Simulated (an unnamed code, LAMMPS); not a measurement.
**Bulk modulus of fcc Rh: levels of theory against measurement**

Reference value: 271 GPa (measured, corrected for temperature and zero-point phonon effects, sources range from 271 to 289; as tabulated in Levämäki et al. (2014), arXiv:1402.3671).

| level (code) | value (GPa) | cell (Å³/atom) | error (%) |
|---|---|---|---|
| Lennard-Jones uff-vdw (LAMMPS) | 1.5 | 16.30 | -99 |
| LDA (unnamed code) | 318 | 13.22 | +17.3 |
| PBE (unnamed code) | 257 | 14.04 | -5.2 |
| PBEsol (unnamed code) | 295 | 13.50 | +8.9 |
| revPBE (unnamed code) | 243 | 14.23 | -10.3 |
| RPBE (unnamed code) | 238 | 14.30 | -12.2 |
| rVV10 (unnamed code) | 242 | 14.45 | -10.7 |
| r²SCAN (unnamed code) | 282 | 13.72 | +4.1 |
| r²SCAN-D4 (unnamed code) | 291 | 13.59 | +7.4 |
| r²SCAN+rVV10 (unnamed code) | 293 | 13.58 | +8.1 |
| HSE06 (unnamed code) | 291 | 13.49 | +7.4 |
| PBE0 (unnamed code) | 294 | 13.51 | +8.5 |

Leaving aside Lennard-Jones uff-vdw, which can be fitted to such values or carry a doubt: Nearest, and too close to rank with a margin of 6.5 % (twice that across the reference) picked here for doubts on the reference and the settings: r²SCAN (+4.1 %), PBE (-5.2 %), r²SCAN-D4 (+7.4 %), HSE06 (+7.4 %), r²SCAN+rVV10 (+8.1 %), PBE0 (+8.5 %), PBEsol (+8.9 %), revPBE (-10.3 %), rVV10 (-10.7 %), RPBE (-12.2 %). Farthest off: LDA (+17.3 %). Within 10 %: PBE, PBEsol, r²SCAN, r²SCAN-D4, r²SCAN+rVV10, HSE06, PBE0. Of the first-principles levels, DFT without exact exchange (PBE, PBEsol, r²SCAN, r²SCAN-D4, r²SCAN+rVV10) would do here.

Lennard-Jones uff-vdw: this is a force field's van der Waals term alone, without bonds or charges. Each level is taken at its own relaxed cell. Cutoffs and k meshes differ between the levels. The unnamed code's density-functional and Hartree–Fock values are scalar-relativistic unless marked +SOC, with PAW data made under PBE.

Differences are worked out from the printed values.

The unnamed code is a first-principles code.
